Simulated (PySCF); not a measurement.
# PBE0/def2-TZVP run of C3H3N (acrylonitrile)

Aim: energy and one-electron properties of C3H3N (acrylonitrile). 

The results are computed with PySCF 2.14.0.

4 further runs of the same task are left out: 4 set aside as unsound or not needed.

### 1 The structure to begin with

The species is C3H3N (7 atoms), meant as a singlet with charge 0. As SMILES, `C=CC#N`. The shape is that of a PBE0-D4/def2-TZVP optimisation.

Bond lengths: C1–C2 1.329 Å, C2–C3 1.423 Å, C3–N4 1.152 Å, C1–H5 1.083 Å, C1–H6 1.083 Å, C2–H7 1.085 Å. Angles: C1–C2–C3 122.7°, C2–C3–N4 178.9°, C1–C2–H7 121.5°, C3–C2–H7 115.8°, C2–C1–H5 121.6°, C2–C1–H6 120.6°, H5–C1–H6 117.9°.

### 2 Energy and one-electron properties at PBE0/def2-TZVP

job.py

```python
# C=CC#N
import numpy
from pyscf import gto, scf, dft, lo

system = gto.M(
    atom='''
C     -1.022039     1.567622    -0.662462
C      0.702184     0.198837     0.546906
C      0.781062    -2.486653     0.413529
N      0.878949    -4.659592     0.331420
H     -2.465393     0.692944    -1.820373
H     -1.021397     3.608262    -0.514969
H      2.146634     1.078561     1.705950
''',
    verbose=4,
    max_memory=1860,
    charge=0,
    unit='bohr',
    basis='def2-tzvp',
    spin=0,
)

myscf = dft.RKS(system, xc='pbe0')
myscf.conv_tol = 1e-10
myscf.grids.level = 3
myscf.kernel()
if not myscf.converged:
    myscf = myscf.newton().run(myscf.mo_coeff, myscf.mo_occ)

e_final = myscf.e_tot
print('Final energy', e_final)
myscf.analyze()
quad = myscf.quad_moment()
occ = myscf.mo_coeff[:, myscf.mo_occ > 0]
iaos = lo.vec_lowdin(lo.iao.iao(system, occ), myscf.get_ovlp())
c = iaos.T @ myscf.get_ovlp() @ occ
pop_iao, q_iao = scf.hf.mulliken_pop(lo.iao.reference_mol(system), (c * myscf.mo_occ[myscf.mo_occ > 0]) @ c.T, numpy.eye(c.shape[0]), verbose=0)
print('IAO charges', numpy.round(q_iao, 4))
```

The run is started by

```console
$ OMP_NUM_THREADS=1 python job.py
```

**Question.** What will come out? Wanted: total energy; dipole moment; HOMO energy; LUMO energy; HOMO–LUMO gap.

Computed results:

Level: PBE0/def2-TZVP.

| quantity | value |
| --- | --- |
| total energy | -170.68450 Eh |
| dipole moment | 4.02 D |
| HOMO energy | -8.47 eV |
| LUMO energy | -1.70 eV |
| HOMO–LUMO gap | 6.76 eV |

What this shows: The measured dipole moment is 3.87 D (NIST CCCBDB); the computed value is 0.15 D (4 %) too high.

**Sources of the measured values.**

NIST CCCBDB quotes, for the gas: dipole moment 3.87 D.

Time and hardware: the PySCF run behind this (7 atoms in its input) took 16 s of wall time on one thread of Arm Neoverse V1. The host was shared with other jobs, which can slow a run.
